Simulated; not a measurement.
# NH₄ (doublet): one geometry, many settings at distance N1–H4 along a hydrogen transfer = 1.088 Å

Aim: run NH₄ (doublet) at one geometry under a spread of methods and options, and see what each costs and gives.

Method: the settings change from run to run; program: unnamed code, Gaussian basis.

6 further runs of the same task are left out: 1 for a mislabelled method, 5 that didn't finish.

**1. The system**

The geometry derives from fragments relaxed apart (PBE0/def2-TZVP) and kept rigid, so it is no stationary point. A hydrogen atom is moved between rigid fragments.

5 atoms, charge 0, spin multiplicity 2.

Atoms are counted from 1 here; the program's logs count them from 0.

Bond lengths: N1–H2 1.012 Å, N1–H3 1.012 Å, N1–H4 1.088 Å. Angles: H2–N1–H3 107.1°, H2–N1–H4 107.1°, H3–N1–H4 107.1°.

Geometry (Å):

```
N    -0.1406   -0.0316   -0.0492
H    -0.4379    0.9362   -0.0492
H    -0.4379   -0.4339    0.8311
H     0.9474   -0.0316   -0.0492
H     1.8824   -0.0316   -0.0492
```

**2. MP2 on UHF/6-31G**

The input, in.yaml:

```yaml
crystal:
  periodic: [false, false, false]
  atoms:
    - {symbol: N, position_ang: [-0.140612, -0.031601, -0.049186]}
    - {symbol: H, position_ang: [-0.437892, 0.936233, -0.049186]}
    - {symbol: H, position_ang: [-0.437891, -0.433900, 0.831073]}
    - {symbol: H, position_ang: [0.947388, -0.031600, -0.049187]}
    - {symbol: H, position_ang: [1.882388, -0.031600, -0.049187]}
basis:
  gaussian: {orbitals: 6-31G}
magnetization: {spin_polarized: true, initial_magnetization: 1}
correlation: {method: mp2, electrons: valence}
scf: {lower_state_search: off}
output: {forces: true}
```

Launch:

```sh
dft run in.yaml --threads 1 --pin off --events-out ev --progress --plain --max-ram 2393MiB
```

What it wrote:

```text
Functional definition: HF
  name "HF"
  cite "Fock, Z. Phys. 61, 126 (1930) doi:10.1007/BF01340294"
  parent pbe
  exchange = exact_x
  correlation = 0
these checks for a lower state are left out or cut short: starts, cluster_reference, orbital_swaps, neighbouring_geometries, increment
260 factors; integrals over basis functions are off by at most 5.3e-4 eV
mean field evaluation 1: about -1539.1252 eV, gradient 1.7e1 eV
mean field evaluation 2: about -1539.1241 eV, gradient 1.7e1 eV
mean field evaluation 4: about -1540.6345 eV, gradient 2.0e0 eV
mean field evaluation 8: about -1540.6865 eV, gradient 3.1e-2 eV
mean field -1540.68614031 eV, -56.6191713420 hartree, gradient 2.9e-6 eV, S^2 0.770570; 0 other end points of the search recorded, 0 dependent functions left out
1 core orbitals not correlated: weight in the atoms' cores, before any rotation towards them, 1.000 or more for the frozen orbitals, at most 0.000 for the correlated occupied ones
reference -1540.68614031 eV, -56.6191713420 hartree; 5, 4 occupied and 11, 12 virtual orbitals, 260 factors
second order -3.25417343 eV of doubles, -0.00000000 eV of singles
the calculation of the forces begins
mean field evaluation 16: about -1540.6861 eV, gradient 2.9e-6 eV
Total energy: -1543.94031375 eV, -56.7387600099 hartree
Atom 0 at    -0.140612    -0.031601    -0.049186 Å, force    -0.388955     0.054374     0.084634 eV/Å
Atom 1 at    -0.437892     0.936233    -0.049186 Å, force    -0.173558     0.601162    -0.287738 eV/Å
Atom 2 at    -0.437891    -0.433900     0.831073 Å, force    -0.173557    -0.511587     0.427162 eV/Å
Atom 3 at     0.947388    -0.031600    -0.049187 Å, force    -1.778626    -0.234958    -0.365713 eV/Å
Atom 4 at     1.882388    -0.031600    -0.049187 Å, force     2.514697     0.091009     0.141655 eV/Å
Dipole moment:     0.051749     0.235255     0.366177 e Å
Checks for a lower state left out: starts, cluster_reference, orbital_swaps, neighbouring_geometries, increment
```

Wall time 0.15 s (1 thread of Arm Neoverse V1, shared host).

From the report: ⟨S²⟩ of the determinant 0.771 (pure doublet: 0.75).

**3. NEVPT2(3,3)/STO-3G**

Changes to in.yaml since step 2:

```diff
@@ -9,6 +9,4 @@
 basis:
-  gaussian: {orbitals: 6-31G}
-magnetization: {spin_polarized: true, initial_magnetization: 1}
-correlation: {method: mp2, electrons: valence}
-scf: {lower_state_search: off}
-output: {forces: true}
+  gaussian: {orbitals: STO-3G, point_charges: [{charge: -1.00, position_ang: [5.071, 0.248, -0.641]}]}
+magnetization: {spin_polarized: false, initial_magnetization: 1}
+correlation: {method: sc_nevpt2, electrons: valence, active_space: {window: {electrons: 3, orbitals: 3}}}
```

Same command.

What it wrote:

```text
Functional definition: HF
  name "HF"
  cite "Fock, Z. Phys. 61, 126 (1930) doi:10.1007/BF01340294"
  parent pbe
  exchange = exact_x
  correlation = 0
115 factors; integrals over basis functions are off by at most 7.0e-6 eV
mean field evaluation 1: about -1520.1399 eV, gradient 1.0e1 eV
mean field evaluation 2: about -1520.1931 eV, gradient 1.0e1 eV
mean field evaluation 4: about -1520.6351 eV, gradient 1.6e0 eV
mean field evaluation 8: about -1520.6857 eV, gradient 1.4e-4 eV
mean field -1520.68568872 eV, -55.8841683028 hartree, gradient 2.1e-6 eV, S^2 0.750000; 0 other end points of the search recorded, 0 dependent functions left out
reference -1520.68568872 eV, -55.8841683028 hartree; 6, 5 occupied and 3, 4 virtual orbitals, 115 factors
state -1521.38471736 eV, -55.9098571315 hartree
state -1521.38471736 eV, -55.9098571315 hartree; corrected -1522.40426787 eV, -55.9473249217 hartree
state -1521.15088645 eV, -55.9012640039 hartree
state -1521.15088645 eV, -55.9012640039 hartree; corrected -1522.33879264 eV, -55.9449187511 hartree
state -1521.38471736 eV, -55.9098571315 hartree; corrected -1522.40426787 eV, -55.9473249217 hartree
2 active orbitals were swapped for others, from the solution at -1521.15088582 eV, -55.9012639810 hartree to that at -1521.38471411 eV, -55.9098570120 hartree; typed "places" are swapped only where nearly empty or full, and so, without "given_window_search", are "orbital_numbers", "shells" and a window whose orbitals a file names under [Active]
Total energy: -1522.40426787 eV, -55.9473249217 hartree
```

Wall time 0.12 s (1 thread of Arm Neoverse V1, shared host).

From the report: 9 determinants; active occupations 1.98, 1.00, 0.02.

**4. CCSDT(Q)/B on UHF/6-31G**

The input, in.yaml:

```yaml
crystal:
  periodic: [false, false, false]
  atoms:
    - {symbol: N, position_ang: [-0.140612, -0.031601, -0.049186]}
    - {symbol: H, position_ang: [-0.437892, 0.936233, -0.049186]}
    - {symbol: H, position_ang: [-0.437891, -0.433900, 0.831073]}
    - {symbol: H, position_ang: [0.947388, -0.031600, -0.049187]}
    - {symbol: H, position_ang: [1.882388, -0.031600, -0.049187]}
basis:
  gaussian: {orbitals: 6-31G}
magnetization: {spin_polarized: true, initial_magnetization: 1}
correlation: {method: ccsdt_q_b, electrons: valence}
scf: {lower_state_search: off}
```

Launched as before.

What it wrote:

```text
Functional definition: HF
  name "HF"
  cite "Fock, Z. Phys. 61, 126 (1930) doi:10.1007/BF01340294"
  parent pbe
  exchange = exact_x
  correlation = 0
these checks for a lower state are left out or cut short: stability, starts, cluster_reference, orbital_swaps, neighbouring_geometries, increment
393 factors; integrals over basis functions are off by at most 5.4e-8 eV
mean field evaluation 1: about -1539.1252 eV, gradient 1.7e1 eV
mean field evaluation 2: about -1539.1241 eV, gradient 1.7e1 eV
mean field evaluation 4: about -1540.6346 eV, gradient 2.0e0 eV
mean field evaluation 8: about -1540.6865 eV, gradient 3.1e-2 eV
mean field -1540.68614895 eV, -56.6191716592 hartree, gradient 2.9e-6 eV, S^2 0.770570; 0 other end points of the search recorded, 0 dependent functions left out
1 core orbitals not correlated: weight in the atoms' cores, before any rotation towards them, 1.000 or more for the frozen orbitals, at most 0.000 for the correlated occupied ones
reference -1540.68614895 eV, -56.6191716592 hartree; 5, 4 occupied and 11, 12 virtual orbitals, 393 factors
second order -3.25421964 eV of doubles, -0.00000000 eV of singles
cycle   1  -3.49335742 eV  change   -2.4e-1 eV  update   4.8e-2
cycle   2  -3.69450245 eV  change   -2.0e-1 eV  update   2.0e-2
cycle   3  -3.73678388 eV  change   -4.2e-2 eV  update   9.0e-3
cycle   4  -3.73573097 eV  change    1.1e-3 eV  update   4.3e-3
cycle   5  -3.73688585 eV  change   -1.2e-3 eV  update   2.7e-3
cycle   6  -3.73820136 eV  change   -1.3e-3 eV  update   1.7e-3
cycle   7  -3.73850874 eV  change   -3.1e-4 eV  update   7.0e-4
cycle   8  -3.73857783 eV  change   -6.9e-5 eV  update   2.5e-4
cycle   9  -3.73851075 eV  change    6.7e-5 eV  update   1.1e-4
cycle  10  -3.73848948 eV  change    2.1e-5 eV  update   4.5e-5
cycle  11  -3.73850009 eV  change   -1.1e-5 eV  update   1.8e-5
cycle  12  -3.73849915 eV  change    9.4e-7 eV  update   8.3e-6
cycle  13  -3.73849521 eV  change    3.9e-6 eV  update   4.2e-6
cycle  14  -3.73849287 eV  change    2.3e-6 eV  update   2.0e-6
cycle  15  -3.73849257 eV  change    3.0e-7 eV  update   8.1e-7
perturbative correction -0.00862388 eV, -0.0003169217 hartree
Total energy: -1544.43326540 eV, -56.7568756488 hartree
Checks for a lower state left out: stability, starts, cluster_reference, orbital_swaps, neighbouring_geometries, increment
```

Wall time 2.8 s (1 thread of Arm Neoverse V1, shared host).

From the report: ⟨S²⟩ of the determinant 0.771 (pure doublet: 0.75); correlation -3.7471 eV; T1 0.013; largest double amplitude 0.04.

**5. CCSDT(Q) on ROHF/6-31G**

Changes to in.yaml since step 4:

```diff
@@ -10,4 +10,5 @@
   gaussian: {orbitals: 6-31G}
-magnetization: {spin_polarized: true, initial_magnetization: 1}
-correlation: {method: ccsdt_q_b, electrons: valence}
-scf: {lower_state_search: off}
+magnetization: {spin_polarized: false, initial_magnetization: 1}
+correlation: {method: ccsdt_q, electrons: valence}
+scf: {omitted_lower_state_checks: [cluster_reference]}
+output: {forces: true}
```

Launched as before.

What it wrote:

```text
Functional definition: HF
  name "HF"
  cite "Fock, Z. Phys. 61, 126 (1930) doi:10.1007/BF01340294"
  parent pbe
  exchange = exact_x
  correlation = 0
these checks for a lower state are left out or cut short: cluster_reference
393 factors; integrals over basis functions are off by at most 5.4e-8 eV
mean field evaluation 1: about -1539.1062 eV, gradient 2.3e1 eV
mean field evaluation 2: about -1539.1050 eV, gradient 2.3e1 eV
mean field evaluation 4: about -1540.4259 eV, gradient 2.6e0 eV
mean field evaluation 8: about -1540.4991 eV, gradient 6.0e-2 eV
mean field evaluation 16: about -1539.8497 eV, gradient 8.3e0 eV
mean field -1540.49912132 eV, -56.6122985209 hartree, gradient 1.9e-6 eV, S^2 0.750000; 1 other end points of the search recorded, 0 dependent functions left out
1 core orbitals not correlated: weight in the atoms' cores, before any rotation towards them, 1.000 or more for the frozen orbitals, at most 0.000 for the correlated occupied ones
reference -1540.49912132 eV, -56.6122985209 hartree; 5, 4 occupied and 11, 12 virtual orbitals, 393 factors
second order -3.37286969 eV of doubles, -0.09140871 eV of singles
cycle   1  -3.67857812 eV  change   -2.1e-1 eV  update   4.9e-2
cycle   2  -3.87635979 eV  change   -2.0e-1 eV  update   2.2e-2
cycle   3  -3.92265593 eV  change   -4.6e-2 eV  update   1.2e-2
cycle   4  -3.92089611 eV  change    1.8e-3 eV  update   7.1e-3
cycle   5  -3.92356805 eV  change   -2.7e-3 eV  update   4.1e-3
cycle   6  -3.92473864 eV  change   -1.2e-3 eV  update   2.1e-3
cycle   7  -3.92500425 eV  change   -2.7e-4 eV  update   8.6e-4
cycle   8  -3.92517664 eV  change   -1.7e-4 eV  update   3.1e-4
cycle   9  -3.92512657 eV  change    5.0e-5 eV  update   1.0e-4
cycle  10  -3.92512308 eV  change    3.5e-6 eV  update   3.1e-5
cycle  11  -3.92514152 eV  change   -1.8e-5 eV  update   1.2e-5
cycle  12  -3.92514320 eV  change   -1.7e-6 eV  update   4.6e-6
cycle  13  -3.92514217 eV  change    1.0e-6 eV  update   1.8e-6
cycle  14  -3.92514004 eV  change    2.1e-6 eV  update   9.2e-7
cycle  15  -3.92514002 eV  change    2.1e-8 eV  update   3.9e-7
perturbative correction -0.00907863 eV, -0.0003336334 hartree
the calculation of the forces begins
Total energy: -1544.43333998 eV, -56.7568783896 hartree
Atom 0 at    -0.140612    -0.031601    -0.049186 Å, force    -0.947467    -0.092033    -0.143250 eV/Å
Atom 1 at    -0.437892     0.936233    -0.049186 Å, force    -0.191292     0.776919    -0.254354 eV/Å
Atom 2 at    -0.437891    -0.433900     0.831073 Å, force    -0.191291    -0.554281     0.600892 eV/Å
Atom 3 at     0.947388    -0.031600    -0.049187 Å, force    -1.037231    -0.237666    -0.369929 eV/Å
Atom 4 at     1.882388    -0.031600    -0.049187 Å, force     2.367281     0.107062     0.166641 eV/Å
Dipole moment:     0.021830     0.232614     0.362066 e Å
Checks for a lower state left out: cluster_reference
```

Run time: 10 s. Hardware: 1 thread of Arm Neoverse V1, shared host.

From the report: correlation -3.9342 eV; T1 0.026; largest double amplitude 0.04.

**6. All runs side by side**

Where basis and cores are those of an earlier FCI/6-31G run (-1544.4333 eV), and the state is the same kind, the miss against it is given.

| level | correlated | functions | energy (eV) | from FCI (meV) | time |
| --- | --- | --- | --- | --- | --- |
| MP2 on UHF/6-31G | valence | 17 | -1543.9403 | 493.0 | 0.15 s |
| NEVPT2(3,3)/STO-3G (beside a point charge) | valence | 9 | -1522.4043 |  | 0.12 s |
| CCSDT(Q)/B on UHF/6-31G | valence | 17 | -1544.4333 | 0.0 | 2.8 s |
| CCSDT(Q) on ROHF/6-31G | valence | 17 | -1544.4333 | 0.0 | 10 s |

**7. Results**

```
quantity                                               value
    runs                                                   4
quickest  NEVPT2(3,3)/STO-3G (beside a point charge), 0.12 s
 slowest                        CCSDT(Q) on ROHF/6-31G, 10 s
```

Total energies in different bases, with other cores or another treatment of relativity can't be set against each other. CCSDT(Q) on ROHF/6-31G took 84 times as long as NEVPT2(3,3)/STO-3G (beside a point charge); the jobs differ in more than the method. Among the correlated runs with a miss given, it spans -0 to +493 meV.
